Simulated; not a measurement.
**Cohesive energy of some cubic halides**

Method: r²SCAN0 (PAW). References are measured values corrected to a static lattice.

Values in eV/atom.

```
solid           reference  r²SCAN0  error (eV/atom)
--------------  ---------  -------  ---------------
rock-salt KCl        3.37     3.27            -0.10
rock-salt LiCl       3.59     3.48            -0.11
rock-salt LiF        4.46     4.30            -0.16
CsCl-type CsCl       3.33     3.19            -0.14
fluorite CaF₂        5.43     5.34            -0.09
rock-salt NaCl       3.34     3.25            -0.09
```

Over these 6 solids the mean error is -0.11 eV/atom, the mean absolute error 0.11 eV/atom (median 0.10 eV/atom), and the worst case rock-salt LiF at -0.16 eV/atom; the value is below the reference in 6 of 6 cases.

All these references are brought to a static lattice.

Spin–orbit coupling is left out, also for the solids with elements from indium on (CsCl-type CsCl); its size isn't shown.

Differences are worked out from the printed values.

Free atoms are spin-polarised, in the lowest state found; at levels without +SOC their spin–orbit coupling is left out. Each level is taken at its own relaxed cell. The program's density-functional and Hartree–Fock values are scalar-relativistic unless marked +SOC, with PAW data made under PBE.

Not in this set, of the halides with a reference value in our tables and a result at some level: 17 for no value at r²SCAN0 (not run, a failed fit, an unstable or unbound cell, or a value held back for tests); 3 for the spin–orbit terms of free Br, In, Sn, Te, I and atoms past barium, a cut that leaves lighter open-shell atoms' terms in the errors; 2 for sources at odds. These can be a level's best or worst cases. At least 7 more with a reference value are held back for tests. Solids without a released value at any level aren't counted. Layered and molecular crystals are counted apart.

References as tabulated in Mejia-Rodriguez and Trickey (2018), arXiv:1807.09216; Doll and Stoll (1997), arXiv:cond-mat/9707218. Worked out here from the CRC Handbook's enthalpies at 298 K, with a Debye model for the thermal and zero-point parts: CsCl, CaF2.
